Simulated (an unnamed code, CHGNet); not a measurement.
**Ladder of methods for the equilibrium volume per atom of rhombohedral A7 Sb**

Reference value: 29.68 Å³/atom (measured, copied from a table, unchecked, extrapolated to 0 K and zero-point effects removed; as tabulated in Lejaeghere et al. (2013), arXiv:1204.2733).

```tsv
level (code)	value (Å³/atom)	error (%)
CHGNet 0.3.0	30.28	+2.0
LDA (unnamed code)	29.13	-1.9
PBE (unnamed code)	31.86	+7.3
PBE+SOC (unnamed code)	31.98	+7.7
PBEsol (unnamed code)	29.79	+0.4
PBE-D3(BJ) (unnamed code)	29.77	+0.3
PBE-D4 (unnamed code)	29.77	+0.3
rVV10 (unnamed code)	33.03	+11.3
r²SCAN (unnamed code)	31.58	+6.4
r²SCAN+SOC (unnamed code)	31.66	+6.7
r²SCAN+rVV10 (unnamed code)	30.67	+3.3
HSE06 (unnamed code)	31.14	+4.9
```

Once the reference is moved by up to 2.0 % (a margin picked here for doubts on the reference and the settings) and values within 0.3 % count as equal, the nearest can be PBE-D3(BJ) (+0.3 %), PBE-D4 (+0.3 %), PBEsol (+0.4 %), LDA (-1.9 %) or CHGNet 0.3.0 (+2.0 %). Farthest off among them: rVV10 (+11.3 %).

LDA: LDA has no dispersion term either, though it tends to give short spacings of layers, chains or molecules. PBE, PBE+SOC, rVV10, r²SCAN, r²SCAN+SOC: the relaxed cell lies over 5 % above the reference volume; in a layered solid the minimum can be shallow. PBE, PBE+SOC, PBEsol, r²SCAN, r²SCAN+SOC, HSE06: the cell comes from a level without a dispersion term, which matters for the spacing of layers, chains or molecules. HSE06: exact exchange on metals is sensitive to the k mesh and can open a false gap. Cutoffs and k meshes differ between the levels. The unnamed code's density-functional and Hartree–Fock values are scalar-relativistic unless marked +SOC, with PAW data made under PBE.

Machine-learned potentials (CHGNet 0.3.0) are trained on DFT data: a solid inside that data is no test of them. CHGNet 0.3.0 also loses most of the A7 distortion here: its cell relaxes close to simple cubic, so its near volume doesn't mean a right structure.

Differences are worked out from the printed values.

The unnamed code is an electronic-structure program.
